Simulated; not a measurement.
# CHSi (quartet): correlated methods under varied settings at scale of all distances = 1.311, part 2 of 2

Gaussian basis; the settings change from run to run. The steps go on from the part before.

**9. MRCISD+Q(relaxed)(7,7)/STO-3G**

Contents of in.yaml:

```yaml
crystal:
  periodic: [false, false, false]
  atoms:
    - {symbol: Si, position_ang: [0.000000, -0.109116, 0.691201]}
    - {symbol: C, position_ang: [0.000000, 0.099927, -1.711842]}
    - {symbol: H, position_ang: [0.000000, 1.849686, 1.138651]}
basis:
  gaussian: {orbitals: STO-3G}
magnetization: {spin_polarized: false, initial_magnetization: 3}
correlation: {method: fic_mrcisd_q_relaxed, electrons: valence, active_space: {window: {electrons: 7, orbitals: 7}, states: [{multiplicity: 4, weights: [1, 0.5]}]}}
```

Command:

```
$ dft run in.yaml --threads 1 --pin off --events-out ev --progress --plain --max-ram 2393MiB
```

The program printed:

```text
Functional definition: HF
  name "HF"
  cite "Fock, Z. Phys. 61, 126 (1930) doi:10.1007/BF01340294"
  parent pbe
  exchange = exact_x
  correlation = 0
235 factors; integrals over basis functions are off by at most 2.7e-8 eV
mean field evaluation 1: about -8792.6362 eV, gradient 1.5e1 eV
mean field evaluation 2: about -8792.6563 eV, gradient 1.5e1 eV
mean field evaluation 4: about -8794.3753 eV, gradient 4.9e0 eV
mean field evaluation 8: about -8794.8070 eV, gradient 2.6e0 eV
mean field evaluation 16: about -8795.2141 eV, gradient 1.9e-2 eV
mean field evaluation 32: about -8789.0232 eV, gradient 1.9e1 eV
mean field evaluation 64: about -8794.5689 eV, gradient 3.4e-1 eV
mean field evaluation 96: about -8795.1457 eV, gradient 1.4e0 eV
mean field evaluation 128: about -8794.4343 eV, gradient 2.4e-4 eV
mean field -8795.21408523 eV, -323.2181560220 hartree, gradient 1.1e-6 eV, S^2 3.750000; 14 other end points of the search recorded, 0 dependent functions left out
[... 1 line left out ...]
state -8796.73838477 eV, -323.2741729968 hartree
state -8795.64628048 eV, -323.2340389046 hartree
contracted CI cycle   1: correlation -0.00000000 eV, -0.0000000000 hartree, residual 4.51e0 eV
contracted CI cycle   2: correlation -0.89292436 eV, -0.0328143649 hartree, residual 1.85e0 eV
contracted CI cycle   3: correlation -1.06513168 eV, -0.0391428674 hartree, residual 1.17e0 eV
contracted CI cycle   4: correlation -1.14240717 eV, -0.0419826890 hartree, residual 9.90e-1 eV
contracted CI cycle   5: correlation -1.19330717 eV, -0.0438532298 hartree, residual 6.25e-1 eV
contracted CI cycle   6: correlation -1.21187077 eV, -0.0445354292 hartree, residual 3.08e-1 eV
contracted CI cycle   7: correlation -1.21575174 eV, -0.0446780525 hartree, residual 1.51e-1 eV
contracted CI cycle   8: correlation -1.21692752 eV, -0.0447212614 hartree, residual 1.09e-1 eV
contracted CI cycle   9: correlation -1.21778298 eV, -0.0447526992 hartree, residual 9.16e-2 eV
contracted CI cycle  10: correlation -1.21825994 eV, -0.0447702270 hartree, residual 5.46e-2 eV
contracted CI cycle  11: correlation -1.21838200 eV, -0.0447747126 hartree, residual 2.52e-2 eV
contracted CI cycle  12: correlation -1.21840892 eV, -0.0447757018 hartree, residual 1.19e-2 eV
contracted CI cycle  13: correlation -1.21841542 eV, -0.0447759410 hartree, residual 5.97e-3 eV
contracted CI cycle  14: correlation -1.21841707 eV, -0.0447760014 hartree, residual 3.00e-3 eV
contracted CI cycle  15: correlation -1.21841748 eV, -0.0447760166 hartree, residual 1.41e-3 eV
state -8796.73838477 eV, -323.2741729968 hartree; corrected -8798.11288535 eV, -323.3246849616 hartree
contracted CI cycle   1: correlation -0.00000000 eV, -0.0000000000 hartree, residual 4.39e0 eV
contracted CI cycle   2: correlation -0.74750275 eV, -0.0274702195 hartree, residual 1.65e0 eV
contracted CI cycle   3: correlation -0.85879775 eV, -0.0315602354 hartree, residual 8.14e-1 eV
contracted CI cycle   4: correlation -0.89053793 eV, -0.0327266652 hartree, residual 6.44e-1 eV
contracted CI cycle   5: correlation -0.92578172 eV, -0.0340218506 hartree, residual 7.55e-1 eV
contracted CI cycle   6: correlation -0.98035249 eV, -0.0360272896 hartree, residual 8.13e-1 eV
contracted CI cycle   7: correlation -1.03569290 eV, -0.0380610121 hartree, residual 7.60e-1 eV
contracted CI cycle   8: correlation -1.08099346 eV, -0.0397257769 hartree, residual 6.78e-1 eV
contracted CI cycle   9: correlation -1.10819073 eV, -0.0407252582 hartree, residual 4.61e-1 eV
contracted CI cycle  10: correlation -1.11930039 eV, -0.0411335306 hartree, residual 2.70e-1 eV
contracted CI cycle  11: correlation 0.63979454 eV, 0.0235120157 hartree, residual 5.22e0 eV
contracted CI cycle  12: correlation -0.27810726 eV, -0.0102202532 hartree, residual 2.55e0 eV
contracted CI cycle  13: correlation -0.65722812 eV, -0.0241526878 hartree, residual 2.74e0 eV
contracted CI cycle  14: correlation -0.92403076 eV, -0.0339575040 hartree, residual 1.40e0 eV
[... 272 lines left out ...]
contracted CI cycle 287: correlation 1.04077096 eV, 0.0382476273 hartree, residual 5.90e0 eV
contracted CI cycle 288: correlation -1.12673890 eV, -0.0414068909 hartree, residual 9.27e-3 eV
contracted CI cycle 289: correlation 1.04077096 eV, 0.0382476273 hartree, residual 5.90e0 eV
contracted CI cycle 290: correlation -1.12673890 eV, -0.0414068909 hartree, residual 9.27e-3 eV
contracted CI cycle 291: correlation 1.04077096 eV, 0.0382476273 hartree, residual 5.90e0 eV
contracted CI cycle 292: correlation -1.12673890 eV, -0.0414068909 hartree, residual 9.27e-3 eV
contracted CI cycle 293: correlation 1.04077096 eV, 0.0382476273 hartree, residual 5.90e0 eV
contracted CI cycle 294: correlation -1.12673890 eV, -0.0414068909 hartree, residual 9.27e-3 eV
contracted CI cycle 295: correlation 1.04077096 eV, 0.0382476273 hartree, residual 5.90e0 eV
contracted CI cycle 296: correlation -1.12673890 eV, -0.0414068909 hartree, residual 9.27e-3 eV
contracted CI cycle 297: correlation 1.04077096 eV, 0.0382476273 hartree, residual 5.90e0 eV
contracted CI cycle 298: correlation -1.12673890 eV, -0.0414068909 hartree, residual 9.27e-3 eV
contracted CI cycle 299: correlation 1.04077096 eV, 0.0382476273 hartree, residual 5.90e0 eV
contracted CI cycle 300: correlation -1.12673890 eV, -0.0414068909 hartree, residual 9.27e-3 eV
state -8795.64628048 eV, -323.2340389046 hartree; corrected -8797.03457226 eV, -323.2850576863 hartree
state -8796.71893660 eV, -323.2734582897 hartree
state -8795.52787993 eV, -323.2296877646 hartree
contracted CI cycle   1: correlation 0.00000000 eV, 0.0000000000 hartree, residual 4.99e0 eV
contracted CI cycle   2: correlation -1.16037570 eV, -0.0426430206 hartree, residual 1.53e0 eV
contracted CI cycle   3: correlation -1.27411806 eV, -0.0468229749 hartree, residual 5.11e-1 eV
contracted CI cycle   4: correlation -1.28301357 eV, -0.0471498789 hartree, residual 2.79e-1 eV
contracted CI cycle   5: correlation -1.28574613 eV, -0.0472502989 hartree, residual 1.29e-1 eV
contracted CI cycle   6: correlation -1.28649048 eV, -0.0472776533 hartree, residual 6.78e-2 eV
contracted CI cycle   7: correlation -1.28667043 eV, -0.0472842662 hartree, residual 3.59e-2 eV
contracted CI cycle   8: correlation -1.28671721 eV, -0.0472859853 hartree, residual 1.84e-2 eV
contracted CI cycle   9: correlation -1.28673646 eV, -0.0472866929 hartree, residual 1.30e-2 eV
contracted CI cycle  10: correlation -1.28674335 eV, -0.0472869458 hartree, residual 8.91e-3 eV
contracted CI cycle  11: correlation -1.28674695 eV, -0.0472870783 hartree, residual 4.60e-3 eV
contracted CI cycle  12: correlation -1.28674778 eV, -0.0472871087 hartree, residual 2.64e-3 eV
contracted CI cycle  13: correlation -1.28674806 eV, -0.0472871189 hartree, residual 1.46e-3 eV
state -8796.71893660 eV, -323.2734582897 hartree; corrected -8798.10324575 eV, -323.3243307128 hartree
contracted CI cycle   1: correlation 0.00000000 eV, 0.0000000000 hartree, residual 4.98e0 eV
contracted CI cycle   2: correlation -1.15675564 eV, -0.0425099858 hartree, residual 1.50e0 eV
contracted CI cycle   3: correlation -1.29360909 eV, -0.0475392571 hartree, residual 5.87e-1 eV
contracted CI cycle   4: correlation -1.30781918 eV, -0.0480614684 hartree, residual 4.15e-1 eV
contracted CI cycle   5: correlation -1.31709238 eV, -0.0484022520 hartree, residual 2.59e-1 eV
contracted CI cycle   6: correlation -1.32103525 eV, -0.0485471499 hartree, residual 2.04e-1 eV
contracted CI cycle   7: correlation -1.32287985 eV, -0.0486149377 hartree, residual 1.12e-1 eV
contracted CI cycle   8: correlation -1.32338795 eV, -0.0486336102 hartree, residual 7.10e-2 eV
contracted CI cycle   9: correlation -1.32363501 eV, -0.0486426893 hartree, residual 4.62e-2 eV
contracted CI cycle  10: correlation -1.32375796 eV, -0.0486472076 hartree, residual 2.62e-2 eV
contracted CI cycle  11: correlation -1.32378933 eV, -0.0486483606 hartree, residual 1.59e-2 eV
contracted CI cycle  12: correlation -1.32379995 eV, -0.0486487510 hartree, residual 8.70e-3 eV
contracted CI cycle  13: correlation -1.32380275 eV, -0.0486488539 hartree, residual 4.78e-3 eV
contracted CI cycle  14: correlation -1.32380355 eV, -0.0486488832 hartree, residual 2.23e-3 eV
contracted CI cycle  15: correlation -1.32380375 eV, -0.0486488906 hartree, residual 1.12e-3 eV
state -8795.52787993 eV, -323.2296877646 hartree; corrected -8796.98422664 eV, -323.2832075188 hartree
state -8796.71893660 eV, -323.2734582897 hartree; corrected -8798.10324575 eV, -323.3243307128 hartree
state -8795.52787993 eV, -323.2296877646 hartree; corrected -8796.98422664 eV, -323.2832075188 hartree
the orbitals are reached from a further start. From the first start the search ends at -8796.37424596 eV, -323.2607911422 hartree
WARN: the results are in doubt because another end's mean lies 0.052 eV lower
Total energy: -8797.73023938 eV, -323.3106229815 hartree
In doubt: another end's mean lies 0.052 eV lower
```

It took 8.5 s on 1 thread of Arm Neoverse V1, shared host.

From the report: 220 determinants; active occupations (of the averaged states) 1.96, 1.91, 0.98, 0.96, 0.69, 0.40, 0.11. Mind the lines of doubt at the end of the log.

**10. CCSDT(Q)/B on ROHF/6-31G**

Contents of in.yaml:

```yaml
crystal:
  periodic: [false, false, false]
  atoms:
    - {symbol: Si, position_ang: [0.000000, -0.109116, 0.691201]}
    - {symbol: C, position_ang: [0.000000, 0.099927, -1.711842]}
    - {symbol: H, position_ang: [0.000000, 1.849686, 1.138651]}
basis:
  gaussian: {orbitals: 6-31G}
magnetization: {spin_polarized: false, initial_magnetization: 3}
correlation: {method: ccsdt_q_b, electrons: valence}
```

The command is unchanged.

The program printed, cut to the lines that bear on the results:

```text
Functional definition: HF
  name "HF"
  cite "Fock, Z. Phys. 61, 126 (1930) doi:10.1007/BF01340294"
  parent pbe
[...]
515 factors; integrals over basis functions are off by at most 5.7e-8 eV
[...]
mean field -8899.88985717 eV, -327.0649196888 hartree, gradient 2.8e-6 eV, S^2 3.750000; 12 other end points of the search recorded, 0 dependent functions left out
[...]
determinant -8899.88985717 eV, -327.0649196888 hartree, with singles and doubles -8903.14194951 eV, -327.1844318782 hartree
determinant -8899.15316385 eV, -327.0378467088 hartree, with singles and doubles -8902.13281562 eV, -327.1473468916 hartree
determinant -8898.50639657 eV, -327.0140784499 hartree, with singles and doubles -8901.37062514 eV, -327.1193369082 hartree
determinant -8897.20117272 eV, -326.9661123579 hartree, with singles and doubles -8901.15541231 eV, -327.1114279827 hartree
determinant -8897.14768064 eV, -326.9641465602 hartree, with singles and doubles -8899.99380135 eV, -327.0687395670 hartree
determinant -8896.92447589 eV, -326.9559439369 hartree, with singles and doubles -8899.71951058 eV, -327.0586595671 hartree
6 core orbitals not correlated: weight in the atoms' cores, before any rotation towards them, 1.000 or more for the frozen orbitals, at most 0.000 for the correlated occupied ones
reference -8899.88985717 eV, -327.0649196888 hartree; 6, 3 occupied and 12, 15 virtual orbitals, 515 factors
second order -2.19061581 eV of doubles, -0.05088146 eV of singles
cycle   1  -2.76498787 eV  change   -5.2e-1 eV  update   1.1e-1
[...]
cycle  26  -3.43663622 eV  change   -1.2e-8 eV  update   7.0e-7
perturbative correction -0.00997610 eV, -0.0003666150 hartree
Total energy: -8903.33646949 eV, -327.1915803555 hartree
```

Wall time 5 s (1 thread of Arm Neoverse V1, shared host).

From the report: correlation -3.4466 eV; T1 0.075; largest double amplitude 0.11.

**11. All runs side by side**


```csv
level,correlated,functions,energy (eV),from FCI (meV),time
HF/def2-mTZVP,,44,-8901.2175,,1.4 s
"MRCISD+Q(3,4)/def2-SVP †",outside noble gas,37,-8902.5142,,2.3 s
CISDT/6-31G,outside noble gas,24,-8903.1473,,6 s
"NEVPT4(SD)(5,4)/cc-pVDZ (lowest root of an average)",outside noble gas,37,-8906.0603,,2 s
CCSDT(Q) on ROHF/6-31G (beside a point charge),outside noble gas,24,-8903.5876,,3.1 s
BCCD/6-31G (on B3LYP orbitals) †,outside noble gas,24,-8903.0658,272.4,4.6 s
CCSD(T) on UHF/6-31G,all,24,-8903.3866,,3.1 s
"MRCISD+Q(relaxed)(7,7)/STO-3G (mean of several states) †",valence,15,-8797.7302,,8.5 s
CCSDT(Q)/B on ROHF/6-31G,valence,24,-8903.3365,1.8,5 s
```

**12. Outcome**

What follows sums up all 2 parts.

| quantity | value |
| --- | --- |
| runs | 9 |
| quickest | HF/def2-mTZVP, 1.4 s |
| slowest | MRCISD+Q(relaxed)(7,7)/STO-3G (mean of several states) †, 8.5 s |

Total energies in different bases, with other cores or another treatment of relativity can't be set against each other. MRCISD+Q(relaxed)(7,7)/STO-3G (mean of several states) † took 6 times as long as HF/def2-mTZVP; the jobs differ in more than the method. Among the correlated runs with a miss given, it spans +2 to +272 meV. Cores frozen from Kohn-Sham orbitals shift the total energy.
